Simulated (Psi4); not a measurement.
**HF/3-21G run of CH3N (methanimine)**

What is the energy change on altering one bond length of CH3N (methanimine) at HF/3-21G? 

The calculation is run with Psi4 1.11.

2 further runs of the same task are left out: 2 set aside as unsound or not needed.

**Experimental background.**

From NIST CCCBDB, for the gas: dipole moment 2 D.

The runs below are set against these values where they give the same quantity.

**1. The molecule**

CH3N has 5 atoms, charge 0, and is taken as a singlet. As SMILES, `C=N`. The coordinates come from a PBE0-D4/def2-TZVP relaxation.

Bond lengths: C1–N2 1.261 Å, C1–H3 1.096 Å, C1–H4 1.092 Å, N2–H5 1.021 Å. Angles: C1–N2–H5 111.0°, N2–C1–H3 124.9°, N2–C1–H4 118.8°, H3–C1–H4 116.3°.

**2. Energy and gradient at HF/3-21G**

job.json reads:

```json
{
  "schema_name": "qcschema_input",
  "schema_version": 1,
  "molecule": {
    "schema_name": "qcschema_molecule",
    "schema_version": 2,
    "symbols": ["C", "N", "H", "H", "H"],
    "geometry": [-0.07029781, -0.73037915, 0.07180959, 1.17767732, 1.2364478, -0.42688913, -2.06017942, -0.75702429, 0.64760914, 0.8645497, -2.56416938, -0.06840809, 0.08825021, 2.81531398, -0.22412152],
    "molecular_charge": 0,
    "molecular_multiplicity": 1,
    "fix_symmetry": "c1"
  },
  "driver": "gradient",
  "model": {
    "method": "hf",
    "basis": "3-21G"
  },
  "keywords": {
    "reference": "rhf",
    "puream": true,
    "e_convergence": 1e-09,
    "d_convergence": 1e-08,
    "scf_type": "pk"
  }
}
```

Run with:

```
$ psi4 --qcschema job.json -n 1 --memory 1600MB
```

stdout:

```text
[...]
  Running in c1 symmetry.
[...]
  Nuclear repulsion =   33.051917221447297
[...]
  Multiplicity = 1
[...]
  Nalpha       = 8
  Nbeta        = 8
[...]
    Number of basis functions: 24
[...]
   @RHF iter   1:   -93.44942809838011   -6.13070e-01   1.19182e-02 DIIS/ADIIS
[...]
   @RHF iter  11:   -93.49383676862094   -4.26326e-13   2.73859e-09 DIIS
[...]
    Orbital Energies [Eh]
    ---------------------
    Doubly Occupied:
       1A    -15.488928     2A    -11.223416     3A     -1.224357
       4A     -0.836871     5A     -0.684689     6A     -0.599803
       7A     -0.448677     8A     -0.412790
[...]
  @RHF Final Energy:   -93.49383676862094
   => Energetics <=
    Nuclear Repulsion Energy =             33.0519172214472974
    One-Electron Energy =                -191.2524462061315944
    Two-Electron Energy =                  64.7066922160633595
    Total Energy =                        -93.4938367686209375
[...]
 Multipole Moments:
 ------------------------------------------------------------------------------------
     Multipole            Electronic (a.u.)      Nuclear  (a.u.)        Total (a.u.)
 ------------------------------------------------------------------------------------
 L = 1.  Multiply by 2.5417464519 to convert [e a0] to [Debye]
 Dipole X            :          0.4424561           -1.2954626           -0.8530065
 Dipole Y            :          0.5333262           -0.6646495           -0.1313233
 Dipole Z            :         -0.1652430            0.4205186            0.2552756
 Magnitude           :                                                    0.9000175
[...]
  -Total Gradient:
     Atom            X                  Y                   Z
    ------   -----------------  -----------------  -----------------
       1       -0.002149420544     0.011491847410    -0.000193442137
       2        0.013816901414    -0.000429782432    -0.003952147993
       3       -0.011251552444     0.001344547485     0.003151556390
       4        0.007233331778    -0.009960328549    -0.001383347262
       5       -0.007649260205    -0.002446283914     0.002377381002
[...]
```

The result, in JSON:

```text
{
 "driver": "gradient",
 "model": {
  "method": "hf",
  "basis": "3-21G"
 },
 "success": true,
 "return_result": [-0.002149420543584857, 0.01149184740985762, -0.00019344213666576404, 0.01381690141401748, -0.0004297824319503263, -0.00395214799326829, -0.011251552443622581, 0.0013445474850259957, 0.0031515563899714855, 0.007233331778369129, -0.009960328548770103, -0.0013833472617747096, -0.007649260205248309, -0.0024462839142083137, 0.0023773810018252947],
 "properties": {
  "calcinfo_nbasis": 24,
  "calcinfo_nmo": 24,
  "calcinfo_nalpha": 8,
  "calcinfo_nbeta": 8,
  "calcinfo_natom": 5,
  "nuclear_repulsion_energy": 33.0519172214473,
  "return_energy": -93.49383676862094,
  "return_gradient": [-0.002149420543584857, 0.01149184740985762, -0.00019344213666576404, 0.01381690141401748, -0.0004297824319503263, -0.00395214799326829, -0.011251552443622581, 0.0013445474850259957, 0.0031515563899714855, 0.007233331778369129, -0.009960328548770103, -0.0013833472617747096, -0.007649260205248309, -0.0024462839142083137, 0.0023773810018252947],
  "scf_one_electron_energy": -191.2524462061316,
  "scf_two_electron_energy": 64.70669221606336,
  "scf_dipole_moment": [-0.8530064693752698, -0.13132331631270378, 0.25527564946370007],
  "scf_total_energy": -93.49383676862094,
  "scf_total_gradient": [-0.002149420543584857, 0.01149184740985762, -0.00019344213666576404, 0.01381690141401748, -0.0004297824319503263, -0.00395214799326829, -0.011251552443622581, 0.0013445474850259957, 0.0031515563899714855, 0.007233331778369129, -0.009960328548770103, -0.0013833472617747096, -0.007649260205248309, -0.0024462839142083137, 0.0023773810018252947],
  "scf_iterations": 11
 }
}
```

Run time: 3.3 s. Hardware: 1 thread of Intel Xeon Platinum 8259CL at 2.50GHz (Skylake/Cascade Lake), shared host; peak memory 0.18 GiB.

**3. The distorted shape, same level**

calc.py reads:

```python
import psi4

psi4.set_memory(1600000000)
psi4.set_num_threads(1)
psi4.core.set_output_file('psi4.out', False)

m = psi4.geometry("""
0 1
C     -0.235299    -0.698706     0.117161
N      0.623200     0.654300    -0.225900
H     -1.288299    -0.712806     0.421861
H      0.259401    -1.669106     0.042961
H      0.046700     1.489800    -0.118600
units angstrom
symmetry c1
no_reorient
no_com
""")

options = {'basis': '3-21G', 'puream': True, 'e_convergence': 1e-09, 'd_convergence': 1e-08, 'scf_type': 'pk'}
psi4.set_options(options)

E, wfn = psi4.gradient('scf', return_wfn=True)
psi4.oeprop(wfn, 'WIBERG_LOWDIN_INDICES', 'QUADRUPOLE', 'LOWDIN_CHARGES')
print('gradient / Eh bohr^-1')
print(E.np.round(6))
print(f'energy = {wfn.energy():.10f} Eh')
for k, v in sorted(psi4.core.scalar_variables().items()):
    print(f'{k:45s} {v:18.10f}')
```

Run with:

```
$ python calc.py
```

psi4.out:

```text
[...]
  Running in c1 symmetry.
[...]
  Nuclear repulsion =   28.164236005554532
[...]
  Multiplicity = 1
[...]
  Nalpha       = 8
  Nbeta        = 8
[...]
    Number of basis functions: 24
[...]
   @RHF iter   1:   -93.31267841753403   -1.10473e+00   1.44623e-02 DIIS/ADIIS
[...]
   @RHF iter  12:   -93.38478203082681   -6.25278e-13   5.50830e-09 DIIS
[...]
    Orbital Energies [Eh]
    ---------------------
    Doubly Occupied:
       1A    -15.527324     2A    -11.271222     3A     -1.089873
       4A     -0.876890     5A     -0.626446     6A     -0.561017
       7A     -0.429363     8A     -0.356114
[...]
  @RHF Final Energy:   -93.38478203082681
   => Energetics <=
    Nuclear Repulsion Energy =             28.1642360055545318
    One-Electron Energy =                -181.6215401878269518
    Two-Electron Energy =                  60.0725221514456109
    Total Energy =                        -93.3847820308268126
[...]
  -Total Gradient:
     Atom            X                  Y                   Z
    ------   -----------------  -----------------  -----------------
       1       -0.085166012079    -0.156249491704     0.035585973175
       2        0.089514788441     0.176148190395    -0.038244363192
       3       -0.015247556717    -0.008631602653     0.005007387363
       4       -0.002398143699    -0.020583938466     0.002143967847
       5        0.013296924053     0.009316842428    -0.004492965193
[...]
 Multipole Moments:
 ------------------------------------------------------------------------------------
     Multipole            Electronic (a.u.)      Nuclear  (a.u.)        Total (a.u.)
 ------------------------------------------------------------------------------------
 L = 1.  Multiply by 2.5417464519 to convert [e a0] to [Debye]
 Dipole X            :         -4.6491373            3.7197520           -0.9293853
 Dipole Y            :          0.6656346           -0.9528906           -0.2872560
 Dipole Z            :          1.2938551           -1.0055459            0.2883091
 Magnitude           :                                                    1.0145911
 L = 2.  Multiply by 1.3450342976 to convert [e a0^2] to [Debye ang]
 Quadrupole XX       :        -27.9988343           17.0697809          -10.9290535
 Quadrupole XY       :        -16.4138936           15.6971883           -0.7167053
[...]
```

The script printed:

```text
gradient / Eh bohr^-1
[[-0.085166 -0.156249  0.035586]
 [ 0.089515  0.176148 -0.038244]
 [-0.015248 -0.008632  0.005007]
 [-0.002398 -0.020584  0.002144]
 [ 0.013297  0.009317 -0.004493]]
energy = -93.3847820308 Eh
CURRENT ENERGY                                    -93.3847820308
CURRENT REFERENCE ENERGY                          -93.3847820308
DD SOLVATION ENERGY                                 0.0000000000
HF KINETIC ENERGY                                  92.4231296562
HF POTENTIAL ENERGY                              -185.8079116870
HF TOTAL ENERGY                                   -93.3847820308
HF VIRIAL RATIO                                     2.0104048887
NUCLEAR REPULSION ENERGY                           28.1642360056
ONE-ELECTRON ENERGY                              -181.6215401878
PCM POLARIZATION ENERGY                             0.0000000000
PE ENERGY                                           0.0000000000
SCF ITERATION ENERGY                              -93.3847820308
SCF ITERATIONS                                     12.0000000000
SCF TOTAL ENERGY                                  -93.3847820308
TWO-ELECTRON ENERGY                                60.0725221514
```

Run time: 3.6 s. Hardware: 1 thread of Intel Xeon Platinum 8259CL at 2.50GHz (Skylake/Cascade Lake), shared host; peak memory 0.18 GiB.

**4. Outcome**

At HF/3-21G:

| quantity | value |
| --- | --- |
| first shape: total energy | -93.49384 Eh |
| first shape: dipole moment | 2.29 D |
| first shape: HOMO energy | -11.23 eV |
| first shape: LUMO energy | 4.78 eV |
| first shape: HOMO–LUMO gap | 16.01 eV |
| first shape: largest force on an atom | 0.739 eV/Å |
| distorted shape: total energy | -93.38478 Eh |
| distorted shape: dipole moment | 2.58 D |
| distorted shape: HOMO energy | -9.69 eV |
| distorted shape: LUMO energy | 2.23 eV |
| distorted shape: HOMO–LUMO gap | 11.92 eV |
| distorted shape: largest force on an atom | 10.349 eV/Å |
| energy change with the C1–N2 bond stretched from 1.261 to 1.639 Å | 2.968 eV |

**Reading.** With the C1–N2 bond stretched from 1.261 to 1.639 Å the energy rises by 2.97 eV (68 kcal/mol). The first shape isn't relaxed at this level, so the change isn't measured from a minimum. The largest force (first shape) is 0.74 eV/Å: the shape isn't a stationary point for this species at this level. Experiment gives 2.00 D for the dipole moment (NIST CCCBDB), so the computed value is 0.29 D (14 %) too high.
